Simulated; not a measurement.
**C₃H₄FN: one molecule under many settings**

Aim: run C₃H₄FN under a spread of inputs, and see what each costs and gives.

Program: an electronic-structure code, Gaussian basis. Level of theory: the settings change from run to run. These are calculated values, not measurements.

**1. The relaxed structure**

The structure was relaxed beforehand with PBE0-D4 in a triple-zeta def2 set.

SMILES `CC(F)=C=N`, 9 atoms, charge 0, spin multiplicity 1.

Atoms are counted from 1 here; the program's logs count them from 0.

Bond lengths: C1–C2 1.480 Å, C1–H6 1.090 Å, C1–H7 1.094 Å, C1–H8 1.094 Å, C2–F3 1.354 Å, C2–C4 1.310 Å, C4–N5 1.224 Å, N5–H9 1.022 Å. Angles: C2–C1–H6 110.4°, C2–C1–H7 110.9°, C2–C1–H8 110.4°, H6–C1–H7 108.6°, H6–C1–H8 108.4°, H7–C1–H8 108.1°, C1–C2–F3 115.1°, C1–C2–C4 126.2°, F3–C2–C4 118.6°, C2–C4–N5 173.0°, C4–N5–H9 114.4°.

**2. wB97X-V/def2-TZVPP**

Options: multiplicity 3, the search for lower states set to off.

Input file in.yaml:

```yaml
crystal:
  periodic: [false, false, false]
  atoms:
    - {symbol: C, position_ang: [0.035570, -1.166510, -0.585002]}
    - {symbol: C, position_ang: [0.565853, 0.083565, 0.003084]}
    - {symbol: F, position_ang: [1.911741, 0.126458, 0.145955]}
    - {symbol: C, position_ang: [-0.140674, 1.111091, 0.405641]}
    - {symbol: N, position_ang: [-0.813595, 2.107090, 0.638103]}
    - {symbol: H, position_ang: [-1.050364, -1.115827, -0.667719]}
    - {symbol: H, position_ang: [0.298505, -2.030041, 0.033276]}
    - {symbol: H, position_ang: [0.452002, -1.323698, -1.584546]}
    - {symbol: H, position_ang: [-1.170439, 2.161672, 1.594207]}
basis:
  gaussian: {orbitals: def2-TZVPP}
magnetization: {spin_polarized: true, initial_magnetization: 2}
hamiltonian: {xc: {name: wB97X-V}}
scf: {lower_state_search: off}
```

Run with:

```bash
dft run in.yaml --threads 2 --pin off --events-out ev --progress --plain --max-ram 4352MiB
```

Standard output:

```text
Functional definition: wB97X-V
  name "wB97X-V"
  cite "Mardirossian & Head-Gordon, Phys. Chem. Chem. Phys. 16, 9904 (2014) doi:10.1039/C3CP54374A"
  cite "Becke, J. Chem. Phys. 107, 8554 (1997) doi:10.1063/1.475007"
  cite "Vydrov & Van Voorhis, J. Chem. Phys. 133, 244103 (2010) doi:10.1063/1.3521275"
  parameter omega = 0.3/bohr
  parameter cx = 0.167
  parameter cx1 = 0.603
  parameter cx2 = 1.194
  parameter css0 = 0.556
  parameter css1 = -0.257
  parameter cos0 = 1.219
  parameter cos1 = -1.850
  parameter b = 6.0
  parameter c = 0.01
  exchange = spin_sum(e_x_unif_sr(omega)*poly(b97_u_x, 1 - cx, cx1, cx2)) + cx*exact_x_sr(omega) + exact_x_lr(omega)
  correlation = spin_sum(e_c_pw_same_spin*poly(b97_u_same, css0, css1))
      + integral(e_c_pw_opposite_spin*poly(b97_u_opposite, cos0, cos1)) + vv10(b, c)
these checks for a lower state are left out or cut short: stability, starts, cluster_reference, orbital_swaps, neighbouring_geometries, increment
1087 factors; their error is unknown
258 factors; integrals over basis functions are off by at most 9.5e-6 eV
mean field evaluation 1: about -7374.2796 eV, gradient 3.3e1 eV
mean field evaluation 2: about -7375.2219 eV, gradient 3.0e1 eV
mean field evaluation 4: about -7378.6061 eV, gradient 1.6e0 eV
mean field evaluation 8: about -7378.6360 eV, gradient 1.1e-1 eV
mean field evaluation 16: about -7378.6401 eV, gradient 2.4e-3 eV
mean field -7378.64013191 eV, -271.1600234259 hartree, gradient 2.9e-6 eV, S^2 2.015110; 0 other end points of the search recorded, 0 dependent functions left out
reference -7378.64013052 eV, -271.1600233747 hartree; 20, 18 occupied and 191, 193 virtual orbitals, 1087 factors
Total energy: -7378.64013052 eV, -271.1600233747 hartree
Checks for a lower state left out: stability, starts, cluster_reference, orbital_swaps, neighbouring_geometries, increment
```

Wall time 11 s (2 threads of Arm Neoverse V2, shared host); peak memory 0.56 GiB.

⟨S²⟩ 2.015.

**3. r2SCAN/aug-pcseg-2**

in.yaml: that of step 2 with these lines changed.

```diff
@@ -13,5 +13,4 @@
 basis:
-  gaussian: {orbitals: def2-TZVPP}
-magnetization: {spin_polarized: true, initial_magnetization: 2}
-hamiltonian: {xc: {name: wB97X-V}}
-scf: {lower_state_search: off}
+  gaussian: {orbitals: aug-pcseg-2}
+hamiltonian: {xc: {name: r2SCAN}}
+output: {forces: true}
```

Launched as before.

Standard output:

```text
Functional definition: r2SCAN
  name "r2SCAN"
  cite "Furness, Kaplan, Ning, Perdew & Sun, J. Phys. Chem. Lett. 11, 8208 (2020) doi:10.1021/acs.jpclett.0c02405"
  cite "Furness, Kaplan, Ning, Perdew & Sun, J. Phys. Chem. Lett. 11, 9248 (2020) doi:10.1021/acs.jpclett.0c03077"
  parent r2scan
  parameter k0 = 0.174
  parameter k1 = 0.065
  parameter a1 = 4.9479
  exchange = r2scan_x(k0 = k0, k1 = k1, a1 = a1)
  correlation = r2scan_c
1231 factors; their error is unknown
mean field evaluation 1: about -7370.4211 eV, gradient 6.8e1 eV
mean field evaluation 2: about -7365.4362 eV, gradient 7.9e1 eV
mean field evaluation 4: about -7380.1939 eV, gradient 8.0e0 eV
mean field evaluation 8: about -7380.3545 eV, gradient 2.3e-1 eV
mean field evaluation 16: about -7380.2910 eV, gradient 8.8e-3 eV
mean field -7380.29099653 eV, -271.2206915815 hartree, gradient 5.6e-5 eV, S^2 0.000000; 0 other end points of the search recorded, 0 dependent functions left out
the calculation of the forces begins
reference -7380.29101798 eV, -271.2206923700 hartree; 19, 19 occupied and 303, 303 virtual orbitals, 1231 factors
Total energy: -7380.29101798 eV, -271.2206923700 hartree
Atom 0 at     0.035570    -1.166510    -0.585002 Å, force    -0.014329    -0.078041    -0.036700 eV/Å
Atom 1 at     0.565853     0.083565     0.003084 Å, force    -0.357071    -0.056665    -0.102975 eV/Å
Atom 2 at     1.911741     0.126458     0.145955 Å, force     0.423112     0.002470     0.039251 eV/Å
Atom 3 at    -0.140674     1.111091     0.405641 Å, force     0.079489    -0.109771     0.060235 eV/Å
Atom 4 at    -0.813595     2.107090     0.638103 Å, force    -0.131160     0.211651     0.013766 eV/Å
Atom 5 at    -1.050364    -1.115827    -0.667719 Å, force     0.042938    -0.004821     0.002209 eV/Å
Atom 6 at     0.298505    -2.030041     0.033276 Å, force    -0.009122     0.014651    -0.017274 eV/Å
Atom 7 at     0.452002    -1.323698    -1.584546 Å, force    -0.012199    -0.003861     0.020750 eV/Å
Atom 8 at    -1.170439     2.161672     1.594207 Å, force    -0.021657     0.024387     0.020738 eV/Å
Dipole moment:    -0.286033    -0.286698     0.155532 e Å
```

Wall time 13 s (2 threads of Arm Neoverse V2, shared host).

Largest force 0.425 eV/Å, dipole 2.08 D.

**4. B2GP-PLYP/ANO-RCC-VTZP**

Set apart from the defaults: unrestricted orbitals, atoms shaken by 0.08 Å, finite nuclei.

Input file in.yaml:

```yaml
crystal:
  periodic: [false, false, false]
  atoms:
    - {symbol: C, position_ang: [0.072128, -1.124637, -0.523834]}
    - {symbol: C, position_ang: [0.524617, 0.143552, -0.012631]}
    - {symbol: F, position_ang: [2.000539, 0.199145, 0.158934]}
    - {symbol: C, position_ang: [-0.077130, 0.983238, 0.289610]}
    - {symbol: N, position_ang: [-0.834441, 2.158905, 0.553358]}
    - {symbol: H, position_ang: [-1.083937, -1.042689, -0.604861]}
    - {symbol: H, position_ang: [0.225958, -2.009835, -0.081144]}
    - {symbol: H, position_ang: [0.509286, -1.420559, -1.616494]}
    - {symbol: H, position_ang: [-1.096009, 2.222400, 1.538294]}
basis:
  gaussian: {orbitals: ANO-RCC-VTZP, nuclear_model: gaussian}
magnetization: {spin_polarized: true, initial_magnetization: 0}
hamiltonian: {xc: {name: B2GP-PLYP}}
```

Same command.

Standard output:

```text
Functional definition: B2GP-PLYP
  name "B2GP-PLYP"
  cite "Karton, Tarnopolsky, Lamère, Schatz & Martin, J. Phys. Chem. A 112, 12868 (2008) doi:10.1021/jp801805p"
  cite "Becke, Phys. Rev. A 38, 3098 (1988) doi:10.1103/PhysRevA.38.3098"
  cite "Lee, Yang & Parr, Phys. Rev. B 37, 785 (1988) doi:10.1103/PhysRevB.37.785"
  parameter a = 0.65
  parameter c = 0.36
  exchange = (1 - a)*b88_x + a*exact_x
  correlation = (1 - c)*lyp_c + c*(mp2_os + mp2_ss)
1215 factors; integrals over basis functions are off by at most 1.3e-3 eV
mean field evaluation 1: about -7363.6675 eV, gradient 2.7e1 eV
mean field evaluation 2: about -7363.7672 eV, gradient 2.7e1 eV
mean field evaluation 4: about -7366.8118 eV, gradient 2.8e0 eV
mean field evaluation 8: about -7366.8491 eV, gradient 5.2e-1 eV
mean field evaluation 16: about -7366.8503 eV, gradient 6.9e-4 eV
mean field evaluation 32: about -7366.9255 eV, gradient 3.2e-2 eV
mean field -7366.92560020 eV, -270.7295223258 hartree, gradient 1.5e-6 eV, S^2 0.303595; 2 other end points of the search recorded, 0 dependent functions left out
5 core orbitals not correlated: weight in the atoms' cores, before any rotation towards them, 1.000 or more for the frozen orbitals, at most 0.000 for the correlated occupied ones
reference -7366.92573942 eV, -270.7295274421 hartree; 14, 14 occupied and 187, 187 virtual orbitals, 1215 factors
second order -29.03335794 eV of doubles, -0.00000000 eV of singles
Total energy: -7377.37774828 eV, -271.1136316830 hartree
Relativity: scalar
```

Wall time 33 s (2 threads of Arm Neoverse V2, shared host); peak memory 0.7 GiB.

⟨S²⟩ 0.304. The spin excess of 0.30 shows a contaminated determinant.

**5. r2SCAN/def2-mTZVPP**

Set apart from the defaults: charge +1, multiplicity 2, D3(BJ) dispersion.

Input file in.yaml:

```yaml
crystal:
  periodic: [false, false, false]
  atoms:
    - {symbol: C, position_ang: [0.035570, -1.166510, -0.585002]}
    - {symbol: C, position_ang: [0.565853, 0.083565, 0.003084]}
    - {symbol: F, position_ang: [1.911741, 0.126458, 0.145955]}
    - {symbol: C, position_ang: [-0.140674, 1.111091, 0.405641]}
    - {symbol: N, position_ang: [-0.813595, 2.107090, 0.638103]}
    - {symbol: H, position_ang: [-1.050364, -1.115827, -0.667719]}
    - {symbol: H, position_ang: [0.298505, -2.030041, 0.033276]}
    - {symbol: H, position_ang: [0.452002, -1.323698, -1.584546]}
    - {symbol: H, position_ang: [-1.170439, 2.161672, 1.594207]}
basis:
  gaussian: {orbitals: def2-mTZVPP}
total_charge: 1
magnetization: {spin_polarized: true, initial_magnetization: 1}
hamiltonian: {xc: {name: r2SCAN}, dispersion: d3bj}
```

Launched as before.

Standard output:

```text
Warning: the engine holds no damping parameters fitted to this dispersion correction and functional, so the run takes those fitted to r2scan beside the three-body term, which d3bj leaves out (hamiltonian.dispersion, under Limitations)
Functional definition: r2SCAN
  name "r2SCAN"
  cite "Furness, Kaplan, Ning, Perdew & Sun, J. Phys. Chem. Lett. 11, 8208 (2020) doi:10.1021/acs.jpclett.0c02405"
  cite "Furness, Kaplan, Ning, Perdew & Sun, J. Phys. Chem. Lett. 11, 9248 (2020) doi:10.1021/acs.jpclett.0c03077"
  parent r2scan
  parameter k0 = 0.174
  parameter k1 = 0.065
  parameter a1 = 4.9479
  exchange = r2scan_x(k0 = k0, k1 = k1, a1 = a1)
  correlation = r2scan_c
1090 factors; their error is unknown
mean field evaluation 1: about -7361.6598 eV, gradient 5.0e1 eV
mean field evaluation 2: about -7359.6610 eV, gradient 5.6e1 eV
mean field evaluation 4: about -7371.3781 eV, gradient 2.9e0 eV
mean field evaluation 8: about -7371.4227 eV, gradient 3.2e-1 eV
mean field evaluation 16: about -7371.3979 eV, gradient 3.0e-3 eV
mean field -7371.39787753 eV, -270.8938754861 hartree, gradient 7.0e-5 eV, S^2 0.755275; 0 other end points of the search recorded, 0 dependent functions left out
reference -7371.39788649 eV, -270.8938758154 hartree; 19, 18 occupied and 106, 107 virtual orbitals, 1090 factors
Total energy: -7371.43890839 eV, -270.8953833424 hartree
```

Wall time 6 s (2 threads of Arm Neoverse V2, shared host).

⟨S²⟩ 0.755.

**6. rPW86-PBE/aug-cc-pVDZ**

Options: atoms shaken by 0.08 Å, D4 dispersion, the search for lower states set to off.

Input file in.yaml:

```yaml
crystal:
  periodic: [false, false, false]
  atoms:
    - {symbol: C, position_ang: [0.054014, -1.269350, -0.554365]}
    - {symbol: C, position_ang: [0.619387, 0.088671, 0.014213]}
    - {symbol: F, position_ang: [2.009198, 0.068526, 0.150802]}
    - {symbol: C, position_ang: [-0.183116, 1.151253, 0.448562]}
    - {symbol: N, position_ang: [-0.881077, 2.089585, 0.567108]}
    - {symbol: H, position_ang: [-1.181659, -1.125554, -0.594518]}
    - {symbol: H, position_ang: [0.277631, -1.992420, 0.025231]}
    - {symbol: H, position_ang: [0.514283, -1.282398, -1.595820]}
    - {symbol: H, position_ang: [-1.129198, 2.165694, 1.511866]}
basis:
  gaussian: {orbitals: aug-cc-pVDZ}
hamiltonian: {xc: {name: rPW86-PBE}, dispersion: d4}
scf: {lower_state_search: off}
output: {forces: true}
```

Launched as before.

Standard output:

```text
Functional definition: rPW86-PBE
  name "rPW86-PBE"
  cite "Murray, Lee & Langreth, J. Chem. Theory Comput. 5, 2754 (2009) doi:10.1021/ct900365q"
  cite "Perdew, Burke & Ernzerhof, Phys. Rev. Lett. 77, 3865 (1996) doi:10.1103/PhysRevLett.77.3865"
  parent pbe
  exchange = rpw86_x
  correlation = pbe_c
these checks for a lower state are left out or cut short: stability, starts, cluster_reference, orbital_swaps, neighbouring_geometries, increment
1358 factors; their error is unknown
mean field evaluation 1: about -7382.6041 eV, gradient 7.5e1 eV
mean field evaluation 2: about -7365.0043 eV, gradient 1.1e2 eV
mean field evaluation 4: about -7395.1312 eV, gradient 1.1e1 eV
mean field evaluation 8: about -7395.4752 eV, gradient 1.9e-1 eV
mean field evaluation 16: about -7395.4222 eV, gradient 6.6e-4 eV
mean field -7395.42215772 eV, -271.7767514991 hartree, gradient 8.6e-6 eV, S^2 0.000000; 0 other end points of the search recorded, 0 dependent functions left out
the calculation of the forces begins
reference -7395.42234520 eV, -271.7767583887 hartree; 19, 19 occupied and 132, 132 virtual orbitals, 1358 factors
Total energy: -7395.57816139 eV, -271.7824845283 hartree
Atom 0 at     0.054014    -1.269350    -0.554365 Å, force    -3.511360     8.277069    -4.606141 eV/Å
Atom 1 at     0.619387     0.088671     0.014213 Å, force    -2.596814     0.599796     0.536511 eV/Å
Atom 2 at     2.009198     0.068526     0.150802 Å, force    -0.437688     0.488769     0.070561 eV/Å
Atom 3 at    -0.183116     1.151253     0.448562 Å, force     6.662878    -7.886917    -2.457843 eV/Å
Atom 4 at    -0.881077     2.089585     0.567108 Å, force    -2.873065     4.676330    -0.901729 eV/Å
Atom 5 at    -1.181659    -1.125554    -0.594518 Å, force     3.023203    -0.492814    -0.150268 eV/Å
Atom 6 at     0.277631    -1.992420     0.025231 Å, force     1.816998    -5.862347     4.248503 eV/Å
Atom 7 at     0.514283    -1.282398    -1.595820 Å, force    -0.728158    -0.617762     0.862909 eV/Å
Atom 8 at    -1.129198     2.165694     1.511866 Å, force    -1.355994     0.817876     2.397496 eV/Å
Dipole moment:    -0.291165    -0.195012     0.192126 e Å
Checks for a lower state left out: stability, starts, cluster_reference, orbital_swaps, neighbouring_geometries, increment
```

It took 4.5 s on 2 threads of Arm Neoverse V2, shared host.

Largest force 10.613 eV/Å, dipole 1.92 D.

(Part 1 of 2 ends here.)
